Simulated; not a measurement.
# BNH (doublet): PBE, r2SCAN, PBE0, B3LYP, wB97M-V, B2PLYP, RPA-PBE over vertical spin and charge gaps, cc-pVDZ, part 2 of 3

Gaussian basis; cc-pVDZ, all electrons in the functionals, frozen cores in the correlation of double hybrids and RPA. The steps go on from the part before.

## Step 13: PBE0, charge 1, triplet

Input file in.yaml:

```yaml
crystal:
  periodic: [false, false, false]
  atoms:
    - {symbol: B, position_ang: [0.000000, 0.000000, 0.043923]}
    - {symbol: N, position_ang: [0.000000, 0.000000, -1.261739]}
    - {symbol: H, position_ang: [0.000000, 0.000000, 1.217815]}
basis:
  gaussian: {orbitals: cc-pVDZ}
total_charge: 1
magnetization: {spin_polarized: true, initial_magnetization: 2}
hamiltonian: {xc: {name: PBE0}}
output: {forces: true, orbitals: {seedname: orbitals}}
```

Run with:

```console
dft run in.yaml --threads 1 --pin off --events-out ev --progress --plain --max-ram 2816MiB --backend cpu
```

Log:

```text
Functional definition: PBE0
  name "PBE0"
  cite "Adamo & Barone, J. Chem. Phys. 110, 6158 (1999) doi:10.1063/1.478522"
  cite "Perdew, Burke & Ernzerhof, Phys. Rev. Lett. 77, 3865 (1996) doi:10.1103/PhysRevLett.77.3865"
  parent pbe
  parameter a = 0.25
  parameter kappa = 0.804
  parameter beta = 0.06672455060314922
  exchange = (1 - a)*pbe_x(kappa = kappa, mu = beta*pi^2/3) + a*exact_x
  correlation = pbe_c(beta = beta)
311 factors; integrals over basis functions are off by at most 1.4e-3 eV
mean field evaluation 1: about -2162.7659 eV, gradient 2.4e1 eV
mean field evaluation 2: about -2162.1862 eV, gradient 2.6e1 eV
mean field evaluation 4: about -2165.4342 eV, gradient 2.4e-1 eV
mean field evaluation 8: about -2165.4342 eV, gradient 9.3e-3 eV
mean field evaluation 16: about -2165.4343 eV, gradient 2.7e-5 eV
mean field -2165.43425039 eV, -79.5782409178 hartree, gradient 2.7e-5 eV, S^2 2.003507; 1 other end points of the search recorded, 0 dependent functions left out
the calculation of the forces begins
reference -2165.43426727 eV, -79.5782415381 hartree; 7, 5 occupied and 26, 28 virtual orbitals, 311 factors
Total energy: -2165.43426727 eV, -79.5782415381 hartree
Atom 0 at     0.000000     0.000000     0.043923 Å, force    -0.000000    -0.000000     5.894245 eV/Å
Atom 1 at     0.000000     0.000000    -1.261739 Å, force     0.000000     0.000000    -6.234646 eV/Å
Atom 2 at     0.000000     0.000000     1.217815 Å, force     0.000000     0.000000     0.340401 eV/Å
Dipole moment:     0.000000    -0.000000     0.594285 e Å
```

Wall time 0.62 s (1 thread of AMD EPYC 7R13, shared host).

From the report: ⟨S²⟩ of the determinant 2.004 (pure triplet: 2.00).

From charge 0, doublet: +1084.4 kJ/mol.

The fields below are evaluated on a grid from the run's orbitals.

Frontier orbitals at PBE0/cc-pVDZ (alpha spin), with the share of their density that lies nearest to each atom:

```
orbital  energy (eV)                    lies on
   HOMO       -20.08  N2 68 %; B1 18 %; H3 15 %
   LUMO        -9.10  B1 59 %; N2 22 %; H3 19 %
```

ELF in a plane through or near 3 of the atoms.

Values, 10 rows by 14 columns:
```
0.00 0.00 0.00 0.00 0.00 0.00 0.00 0.00 0.00 0.00 0.00 0.00 0.00 0.00
0.00 0.00 0.00 0.00 0.01 0.01 0.01 0.01 0.02 0.01 0.00 0.00 0.00 0.00
0.00 0.00 0.01 0.14 0.16 0.08 0.08 0.07 0.20 0.30 0.07 0.00 0.00 0.00
0.00 0.00 0.30 0.74 0.67 0.46 0.45 0.29 0.86 0.99 0.93 0.09 0.00 0.00
0.00 0.05 0.68 0.96 0.79 0.71 0.63 0.14 0.99 1.00 1.00 0.79 0.00 0.00
0.00 0.06 0.74 0.97 0.67 0.58 0.25 0.95 0.98 1.00 1.00 0.88 0.00 0.00
0.00 0.02 0.53 0.90 0.83 0.68 0.67 0.22 0.97 1.00 1.00 0.45 0.00 0.00
0.00 0.00 0.10 0.43 0.40 0.21 0.23 0.17 0.54 0.83 0.48 0.01 0.00 0.00
0.00 0.00 0.00 0.06 0.08 0.04 0.04 0.04 0.10 0.11 0.02 0.00 0.00 0.00
0.00 0.00 0.00 0.00 0.00 0.00 0.00 0.00 0.00 0.00 0.00 0.00 0.00 0.00
```
The map spans 7.7 Å across and 5.2 Å up, centred on the molecule. Atoms in the plane (x, y in Å): B1 (0.0, 0.0), N2 (-1.3, 0.0), H3 (1.2, 0.0).

On the surface of density 0.002 e/bohr³ the electrostatic potential runs from 4.67 V near N2 to 9.42 V near B1.

The spin density lies nearest to N2 74 %; B1 25 %.

## Step 14: B3LYP, charge 0, doublet

Input file in.yaml:

```yaml
crystal:
  periodic: [false, false, false]
  atoms:
    - {symbol: B, position_ang: [0.000000, 0.000000, 0.043923]}
    - {symbol: N, position_ang: [0.000000, 0.000000, -1.261739]}
    - {symbol: H, position_ang: [0.000000, 0.000000, 1.217815]}
basis:
  gaussian: {orbitals: cc-pVDZ}
magnetization: {spin_polarized: true, initial_magnetization: 1}
hamiltonian: {xc: {name: B3LYP}}
```

The command is unchanged.

Log, cut to the lines that bear on the results:

```text
Functional definition: B3LYP
  name "B3LYP"
  cite "Stephens, Devlin, Chabalowski & Frisch, J. Phys. Chem. 98, 11623 (1994) doi:10.1021/j100096a001"
  cite "Becke, Phys. Rev. A 38, 3098 (1988) doi:10.1103/PhysRevA.38.3098"
  cite "Lee, Yang & Parr, Phys. Rev. B 37, 785 (1988) doi:10.1103/PhysRevB.37.785"
  cite "Vosko, Wilk & Nusair, Can. J. Phys. 58, 1200 (1980) doi:10.1139/p80-159"
[...]
311 factors; integrals over basis functions are off by at most 1.4e-3 eV
[...]
mean field -2179.65017987 eV, -80.1006666902 hartree, gradient 1.5e-5 eV, S^2 0.752897; 1 other end points of the search recorded, 0 dependent functions left out
reference -2179.65034325 eV, -80.1006726942 hartree; 7, 6 occupied and 26, 27 virtual orbitals, 311 factors
Total energy: -2179.65034325 eV, -80.1006726942 hartree
```

Wall time 0.45 s (1 thread of AMD EPYC 7R13, shared host).

From the report: ⟨S²⟩ of the determinant 0.753 (pure doublet: 0.75).

## Step 15: B3LYP, charge 0, quartet

Changes to in.yaml since step 14:

```diff
@@ -8,3 +8,3 @@
   gaussian: {orbitals: cc-pVDZ}
-magnetization: {spin_polarized: true, initial_magnetization: 1}
+magnetization: {spin_polarized: true, initial_magnetization: 3}
 hamiltonian: {xc: {name: B3LYP}}
```

The command is unchanged.

Log, cut to the lines that bear on the results:

```text
Functional definition: B3LYP
  name "B3LYP"
  cite "Stephens, Devlin, Chabalowski & Frisch, J. Phys. Chem. 98, 11623 (1994) doi:10.1021/j100096a001"
  cite "Becke, Phys. Rev. A 38, 3098 (1988) doi:10.1103/PhysRevA.38.3098"
  cite "Lee, Yang & Parr, Phys. Rev. B 37, 785 (1988) doi:10.1103/PhysRevB.37.785"
  cite "Vosko, Wilk & Nusair, Can. J. Phys. 58, 1200 (1980) doi:10.1139/p80-159"
[...]
311 factors; integrals over basis functions are off by at most 1.4e-3 eV
[...]
mean field -2174.44704990 eV, -79.9094551906 hartree, gradient 5.9e-5 eV, S^2 3.757850; 1 other end points of the search recorded, 0 dependent functions left out
reference -2174.44722494 eV, -79.9094616234 hartree; 8, 5 occupied and 25, 28 virtual orbitals, 311 factors
Total energy: -2174.44722494 eV, -79.9094616234 hartree
```

Wall time 0.43 s (1 thread of AMD EPYC 7R13, shared host).

From the report: ⟨S²⟩ of the determinant 3.758 (pure quartet: 3.75).

From charge 0, doublet: +502.0 kJ/mol.

## Step 16: B3LYP, charge 1, singlet

Changes to in.yaml since step 15:

```diff
@@ -8,3 +8,4 @@
   gaussian: {orbitals: cc-pVDZ}
-magnetization: {spin_polarized: true, initial_magnetization: 3}
+total_charge: 1
+magnetization: {spin_polarized: true, initial_magnetization: 0}
 hamiltonian: {xc: {name: B3LYP}}
```

Launched as before.

Log, cut to the lines that bear on the results:

```text
Functional definition: B3LYP
  name "B3LYP"
  cite "Stephens, Devlin, Chabalowski & Frisch, J. Phys. Chem. 98, 11623 (1994) doi:10.1021/j100096a001"
  cite "Becke, Phys. Rev. A 38, 3098 (1988) doi:10.1103/PhysRevA.38.3098"
  cite "Lee, Yang & Parr, Phys. Rev. B 37, 785 (1988) doi:10.1103/PhysRevB.37.785"
  cite "Vosko, Wilk & Nusair, Can. J. Phys. 58, 1200 (1980) doi:10.1139/p80-159"
[...]
311 factors; integrals over basis functions are off by at most 1.4e-3 eV
[...]
mean field -2167.83055658 eV, -79.6663035461 hartree, gradient 4.4e-6 eV, S^2 1.002338; 6 other end points of the search recorded, 0 dependent functions left out
reference -2167.83070756 eV, -79.6663090946 hartree; 6, 6 occupied and 27, 27 virtual orbitals, 311 factors
Total energy: -2167.83070756 eV, -79.6663090946 hartree
```

It took 1 s on 1 thread of AMD EPYC 7R13, shared host.

From the report: ⟨S²⟩ of the determinant 1.002 (pure singlet: 0.00). The determinant is far from a pure spin state, so its energy mixes those of several spin states (harmless only where they are near-degenerate, as at dissociation).

From charge 0, doublet: +1140.4 kJ/mol.

## Step 17: B3LYP, charge 1, triplet

Changes to in.yaml since step 16:

```diff
@@ -9,3 +9,3 @@
 total_charge: 1
-magnetization: {spin_polarized: true, initial_magnetization: 0}
+magnetization: {spin_polarized: true, initial_magnetization: 2}
 hamiltonian: {xc: {name: B3LYP}}
```

Same command.

Log, cut to the lines that bear on the results:

```text
Functional definition: B3LYP
  name "B3LYP"
  cite "Stephens, Devlin, Chabalowski & Frisch, J. Phys. Chem. 98, 11623 (1994) doi:10.1021/j100096a001"
  cite "Becke, Phys. Rev. A 38, 3098 (1988) doi:10.1103/PhysRevA.38.3098"
  cite "Lee, Yang & Parr, Phys. Rev. B 37, 785 (1988) doi:10.1103/PhysRevB.37.785"
  cite "Vosko, Wilk & Nusair, Can. J. Phys. 58, 1200 (1980) doi:10.1139/p80-159"
[...]
311 factors; integrals over basis functions are off by at most 1.4e-3 eV
[...]
mean field -2168.27965401 eV, -79.6828075722 hartree, gradient 4.1e-5 eV, S^2 2.002817; 1 other end points of the search recorded, 0 dependent functions left out
reference -2168.27980504 eV, -79.6828131224 hartree; 7, 5 occupied and 26, 28 virtual orbitals, 311 factors
Total energy: -2168.27980504 eV, -79.6828131224 hartree
```

It took 0.53 s on 1 thread of AMD EPYC 7R13, shared host.

From the report: ⟨S²⟩ of the determinant 2.003 (pure triplet: 2.00).

From charge 0, doublet: +1097.1 kJ/mol.

## Step 18: wB97M-V, charge 0, doublet

Changes to in.yaml since step 17:

```diff
@@ -8,4 +8,4 @@
   gaussian: {orbitals: cc-pVDZ}
-total_charge: 1
-magnetization: {spin_polarized: true, initial_magnetization: 2}
-hamiltonian: {xc: {name: B3LYP}}
+magnetization: {spin_polarized: true, initial_magnetization: 1}
+hamiltonian: {xc: {name: wB97M-V}}
+output: {forces: true, orbitals: {seedname: orbitals}}
```

Same command.

Log:

```text
Functional definition: wB97M-V
  name "wB97M-V"
  cite "Mardirossian & Head-Gordon, J. Chem. Phys. 144, 214110 (2016) doi:10.1063/1.4952647"
  cite "Becke, J. Chem. Phys. 107, 8554 (1997) doi:10.1063/1.475007"
  cite "Vydrov & Van Voorhis, J. Chem. Phys. 133, 244103 (2010) doi:10.1063/1.3521275"
  # Of w^i u^j: cxij and so on, Table III.
  parameter omega = 0.3/bohr
  parameter cx = 0.15
  parameter cx01 = 1.007
  parameter cx10 = 0.259
  parameter css00 = 0.443
  parameter css04 = -1.437
  parameter css10 = -4.535
  parameter css20 = -3.390
  parameter css43 = 4.278
  parameter cos00 = 1.000
  parameter cos10 = 1.358
  parameter cos20 = 2.924
  parameter cos21 = -8.812
  parameter cos60 = -1.390
  parameter cos61 = 9.142
  parameter b = 6.0
  parameter c = 0.01
  gx(w, u) = 1 - cx + cx01*u + cx10*w
  gss(w, u) = css00 + css04*u^4 + css10*w + css20*w^2 + css43*w^4*u^3
  gos(w, u) = cos00 + cos10*w + (cos20 + cos21*u)*w^2 + (cos60 + cos61*u)*w^6
  exchange = spin_sum(e_x_unif_sr(omega)*gx(b97_w, b97_u_x)) + cx*exact_x_sr(omega) + exact_x_lr(omega)
  correlation = spin_sum(e_c_pw_mod_same_spin*gss(b97_w, b97_u_same))
      + integral(e_c_pw_mod_opposite_spin*gos(b97_w_opposite, b97_u_opposite)) + vv10(b, c)
311 factors; integrals over basis functions are off by at most 1.4e-3 eV
96 factors; integrals over basis functions are off by at most 1.2e-5 eV
mean field evaluation 1: about -2176.2438 eV, gradient 2.2e1 eV
mean field evaluation 2: about -2175.5177 eV, gradient 2.6e1 eV
mean field evaluation 4: about -2178.6920 eV, gradient 3.9e-1 eV
mean field evaluation 8: about -2178.6936 eV, gradient 9.1e-3 eV
mean field evaluation 16: about -2177.9773 eV, gradient 5.4e0 eV
mean field -2178.69364354 eV, -80.0655146286 hartree, gradient 5.7e-5 eV, S^2 0.752906; 1 other end points of the search recorded, 0 dependent functions left out
the calculation of the forces begins
reference -2178.69367118 eV, -80.0655156444 hartree; 7, 6 occupied and 26, 27 virtual orbitals, 311 factors
Total energy: -2178.69367118 eV, -80.0655156444 hartree
Atom 0 at     0.000000     0.000000     0.043923 Å, force     0.000000     0.000000     0.065930 eV/Å
Atom 1 at     0.000000     0.000000    -1.261739 Å, force    -0.000000     0.000000    -0.161887 eV/Å
Atom 2 at     0.000000     0.000000     1.217815 Å, force    -0.000000     0.000000     0.095957 eV/Å
Dipole moment:     0.000000    -0.000000     0.516013 e Å
```

It took 1.4 s on 1 thread of AMD EPYC 7R13, shared host.

From the report: ⟨S²⟩ of the determinant 0.753 (pure doublet: 0.75).

## Step 19: wB97M-V, charge 0, quartet

Changes to in.yaml since step 18:

```diff
@@ -8,3 +8,3 @@
   gaussian: {orbitals: cc-pVDZ}
-magnetization: {spin_polarized: true, initial_magnetization: 1}
+magnetization: {spin_polarized: true, initial_magnetization: 3}
 hamiltonian: {xc: {name: wB97M-V}}
```

Same command.

Log:

```text
Functional definition: wB97M-V
  name "wB97M-V"
  cite "Mardirossian & Head-Gordon, J. Chem. Phys. 144, 214110 (2016) doi:10.1063/1.4952647"
  cite "Becke, J. Chem. Phys. 107, 8554 (1997) doi:10.1063/1.475007"
  cite "Vydrov & Van Voorhis, J. Chem. Phys. 133, 244103 (2010) doi:10.1063/1.3521275"
  # Of w^i u^j: cxij and so on, Table III.
  parameter omega = 0.3/bohr
  parameter cx = 0.15
  parameter cx01 = 1.007
  parameter cx10 = 0.259
  parameter css00 = 0.443
  parameter css04 = -1.437
  parameter css10 = -4.535
  parameter css20 = -3.390
  parameter css43 = 4.278
  parameter cos00 = 1.000
  parameter cos10 = 1.358
  parameter cos20 = 2.924
  parameter cos21 = -8.812
  parameter cos60 = -1.390
  parameter cos61 = 9.142
  parameter b = 6.0
  parameter c = 0.01
  gx(w, u) = 1 - cx + cx01*u + cx10*w
  gss(w, u) = css00 + css04*u^4 + css10*w + css20*w^2 + css43*w^4*u^3
  gos(w, u) = cos00 + cos10*w + (cos20 + cos21*u)*w^2 + (cos60 + cos61*u)*w^6
  exchange = spin_sum(e_x_unif_sr(omega)*gx(b97_w, b97_u_x)) + cx*exact_x_sr(omega) + exact_x_lr(omega)
  correlation = spin_sum(e_c_pw_mod_same_spin*gss(b97_w, b97_u_same))
      + integral(e_c_pw_mod_opposite_spin*gos(b97_w_opposite, b97_u_opposite)) + vv10(b, c)
311 factors; integrals over basis functions are off by at most 1.4e-3 eV
96 factors; integrals over basis functions are off by at most 1.2e-5 eV
mean field evaluation 1: about -2173.0238 eV, gradient 8.2e0 eV
mean field evaluation 2: about -2173.3725 eV, gradient 3.2e0 eV
mean field evaluation 4: about -2173.4262 eV, gradient 1.7e-1 eV
mean field evaluation 8: about -2173.4261 eV, gradient 2.7e-3 eV
mean field evaluation 16: about -2172.7036 eV, gradient 5.2e0 eV
mean field -2173.42609742 eV, -79.8719358789 hartree, gradient 3.6e-5 eV, S^2 3.755377; 1 other end points of the search recorded, 0 dependent functions left out
the calculation of the forces begins
reference -2173.42612435 eV, -79.8719368689 hartree; 8, 5 occupied and 25, 28 virtual orbitals, 311 factors
Total energy: -2173.42612435 eV, -79.8719368689 hartree
Atom 0 at     0.000000     0.000000     0.043923 Å, force     0.000000     0.000000    11.130406 eV/Å
Atom 1 at     0.000000     0.000000    -1.261739 Å, force    -0.000000     0.000000   -11.062194 eV/Å
Atom 2 at     0.000000     0.000000     1.217815 Å, force    -0.000000    -0.000000    -0.068212 eV/Å
Dipole moment:     0.000000    -0.000000     0.081234 e Å
```

It took 1.6 s on 1 thread of AMD EPYC 7R13, shared host.

From the report: ⟨S²⟩ of the determinant 3.755 (pure quartet: 3.75).

From charge 0, doublet: +508.2 kJ/mol.

## Step 20: wB97M-V, charge 1, singlet

Changes to in.yaml since step 19:

```diff
@@ -8,4 +8,5 @@
   gaussian: {orbitals: cc-pVDZ}
-magnetization: {spin_polarized: true, initial_magnetization: 3}
+total_charge: 1
+magnetization: {spin_polarized: true, initial_magnetization: 0}
 hamiltonian: {xc: {name: wB97M-V}}
-output: {forces: true, orbitals: {seedname: orbitals}}
+output: {orbitals: {seedname: orbitals}}
```

Launched as before.

Log, cut to the lines that bear on the results:

```text
Functional definition: wB97M-V
  name "wB97M-V"
  cite "Mardirossian & Head-Gordon, J. Chem. Phys. 144, 214110 (2016) doi:10.1063/1.4952647"
  cite "Becke, J. Chem. Phys. 107, 8554 (1997) doi:10.1063/1.475007"
  cite "Vydrov & Van Voorhis, J. Chem. Phys. 133, 244103 (2010) doi:10.1063/1.3521275"
  # Of w^i u^j: cxij and so on, Table III.
[...]
  gx(w, u) = 1 - cx + cx01*u + cx10*w
[...]
311 factors; integrals over basis functions are off by at most 1.4e-3 eV
96 factors; integrals over basis functions are off by at most 1.2e-5 eV
[...]
mean field -2166.86582570 eV, -79.6308503400 hartree, gradient 2.1e-5 eV, S^2 1.001376; 7 other end points of the search recorded, 0 dependent functions left out
reference -2166.86585154 eV, -79.6308512896 hartree; 6, 6 occupied and 27, 27 virtual orbitals, 311 factors
Total energy: -2166.86585154 eV, -79.6308512896 hartree
```

It took 4 s on 1 thread of AMD EPYC 7R13, shared host.

From the report: ⟨S²⟩ of the determinant 1.001 (pure singlet: 0.00). The determinant is far from a pure spin state, so its energy mixes those of several spin states (harmless only where they are near-degenerate, as at dissociation).

From charge 0, doublet: +1141.2 kJ/mol.

## Step 21: wB97M-V, charge 1, triplet

Changes to in.yaml since step 20:

```diff
@@ -9,4 +9,4 @@
 total_charge: 1
-magnetization: {spin_polarized: true, initial_magnetization: 0}
+magnetization: {spin_polarized: true, initial_magnetization: 2}
 hamiltonian: {xc: {name: wB97M-V}}
-output: {orbitals: {seedname: orbitals}}
+output: {forces: true, orbitals: {seedname: orbitals}}
```

Launched as before.

Log:

```text
Functional definition: wB97M-V
  name "wB97M-V"
  cite "Mardirossian & Head-Gordon, J. Chem. Phys. 144, 214110 (2016) doi:10.1063/1.4952647"
  cite "Becke, J. Chem. Phys. 107, 8554 (1997) doi:10.1063/1.475007"
  cite "Vydrov & Van Voorhis, J. Chem. Phys. 133, 244103 (2010) doi:10.1063/1.3521275"
  # Of w^i u^j: cxij and so on, Table III.
  parameter omega = 0.3/bohr
  parameter cx = 0.15
  parameter cx01 = 1.007
  parameter cx10 = 0.259
  parameter css00 = 0.443
  parameter css04 = -1.437
  parameter css10 = -4.535
  parameter css20 = -3.390
  parameter css43 = 4.278
  parameter cos00 = 1.000
  parameter cos10 = 1.358
  parameter cos20 = 2.924
  parameter cos21 = -8.812
  parameter cos60 = -1.390
  parameter cos61 = 9.142
  parameter b = 6.0
  parameter c = 0.01
  gx(w, u) = 1 - cx + cx01*u + cx10*w
  gss(w, u) = css00 + css04*u^4 + css10*w + css20*w^2 + css43*w^4*u^3
  gos(w, u) = cos00 + cos10*w + (cos20 + cos21*u)*w^2 + (cos60 + cos61*u)*w^6
  exchange = spin_sum(e_x_unif_sr(omega)*gx(b97_w, b97_u_x)) + cx*exact_x_sr(omega) + exact_x_lr(omega)
  correlation = spin_sum(e_c_pw_mod_same_spin*gss(b97_w, b97_u_same))
      + integral(e_c_pw_mod_opposite_spin*gos(b97_w_opposite, b97_u_opposite)) + vv10(b, c)
311 factors; integrals over basis functions are off by at most 1.4e-3 eV
96 factors; integrals over basis functions are off by at most 1.2e-5 eV
mean field evaluation 1: about -2165.2291 eV, gradient 2.2e1 eV
mean field evaluation 2: about -2166.5044 eV, gradient 1.5e1 eV
mean field evaluation 4: about -2167.5341 eV, gradient 1.7e-1 eV
mean field evaluation 8: about -2167.5344 eV, gradient 2.0e-3 eV
mean field evaluation 16: about -2167.4164 eV, gradient 2.2e0 eV
mean field -2167.53444754 eV, -79.6554217396 hartree, gradient 1.2e-5 eV, S^2 2.002549; 1 other end points of the search recorded, 0 dependent functions left out
the calculation of the forces begins
reference -2167.53447296 eV, -79.6554226736 hartree; 7, 5 occupied and 26, 28 virtual orbitals, 311 factors
Total energy: -2167.53447296 eV, -79.6554226736 hartree
Atom 0 at     0.000000     0.000000     0.043923 Å, force     0.000000     0.000000     6.007137 eV/Å
Atom 1 at     0.000000     0.000000    -1.261739 Å, force    -0.000000     0.000000    -6.152280 eV/Å
Atom 2 at     0.000000     0.000000     1.217815 Å, force    -0.000000    -0.000000     0.145143 eV/Å
Dipole moment:     0.000000    -0.000000     0.588979 e Å
```

Wall time 1.6 s (1 thread of AMD EPYC 7R13, shared host).

From the report: ⟨S²⟩ of the determinant 2.003 (pure triplet: 2.00).

From charge 0, doublet: +1076.7 kJ/mol.

## Step 22: B2PLYP, charge 0, doublet

Input file in.yaml:

```yaml
crystal:
  periodic: [false, false, false]
  atoms:
    - {symbol: B, position_ang: [0.000000, 0.000000, 0.043923]}
    - {symbol: N, position_ang: [0.000000, 0.000000, -1.261739]}
    - {symbol: H, position_ang: [0.000000, 0.000000, 1.217815]}
basis:
  gaussian: {orbitals: cc-pVDZ}
magnetization: {spin_polarized: true, initial_magnetization: 1}
hamiltonian: {xc: {name: B2PLYP}}
correlation: {electrons: outside_noble_gas}
```

Launched as before.

Log, cut to the lines that bear on the results:

```text
Functional definition: B2PLYP
  name "B2PLYP"
  cite "Grimme, J. Chem. Phys. 124, 034108 (2006) doi:10.1063/1.2148954"
  cite "Becke, Phys. Rev. A 38, 3098 (1988) doi:10.1103/PhysRevA.38.3098"
  cite "Lee, Yang & Parr, Phys. Rev. B 37, 785 (1988) doi:10.1103/PhysRevB.37.785"
[...]
311 factors; integrals over basis functions are off by at most 1.4e-3 eV
[...]
mean field -2175.43685847 eV, -79.9458299848 hartree, gradient 6.3e-6 eV, S^2 0.756000; 2 other end points of the search recorded, 0 dependent functions left out
2 core orbitals not correlated: weight in the atoms' cores, before any rotation towards them, 1.000 or more for the frozen orbitals, at most 0.000 for the correlated occupied ones
reference -2175.43696198 eV, -79.9458337886 hartree; 5, 4 occupied and 26, 27 virtual orbitals, 311 factors
second order -6.92890231 eV of doubles, -0.00000000 eV of singles
Total energy: -2177.30776560 eV, -80.0145845537 hartree
```

It took 0.55 s on 1 thread of AMD EPYC 7R13, shared host.

From the report: ⟨S²⟩ of the determinant 0.756 (pure doublet: 0.75).

## Step 23: B2PLYP, charge 0, quartet

Changes to in.yaml since step 22:

```diff
@@ -8,3 +8,3 @@
   gaussian: {orbitals: cc-pVDZ}
-magnetization: {spin_polarized: true, initial_magnetization: 1}
+magnetization: {spin_polarized: true, initial_magnetization: 3}
 hamiltonian: {xc: {name: B2PLYP}}
```

Same command.

Log, cut to the lines that bear on the results:

```text
Functional definition: B2PLYP
  name "B2PLYP"
  cite "Grimme, J. Chem. Phys. 124, 034108 (2006) doi:10.1063/1.2148954"
  cite "Becke, Phys. Rev. A 38, 3098 (1988) doi:10.1103/PhysRevA.38.3098"
  cite "Lee, Yang & Parr, Phys. Rev. B 37, 785 (1988) doi:10.1103/PhysRevB.37.785"
[...]
311 factors; integrals over basis functions are off by at most 1.4e-3 eV
[...]
mean field -2170.72667669 eV, -79.7727339968 hartree, gradient 4.1e-6 eV, S^2 3.762591; 2 other end points of the search recorded, 0 dependent functions left out
2 core orbitals not correlated: weight in the atoms' cores, before any rotation towards them, 1.000 or more for the frozen orbitals, at most 0.000 for the correlated occupied ones
reference -2170.72678760 eV, -79.7727380727 hartree; 6, 3 occupied and 25, 28 virtual orbitals, 311 factors
second order -4.91755495 eV of doubles, -0.00000000 eV of singles
Total energy: -2172.05452743 eV, -79.8215316117 hartree
```

Wall time 0.58 s (1 thread of AMD EPYC 7R13, shared host).

From the report: ⟨S²⟩ of the determinant 3.763 (pure quartet: 3.75).

From charge 0, doublet: +506.9 kJ/mol.

[end of part 2 of 3]
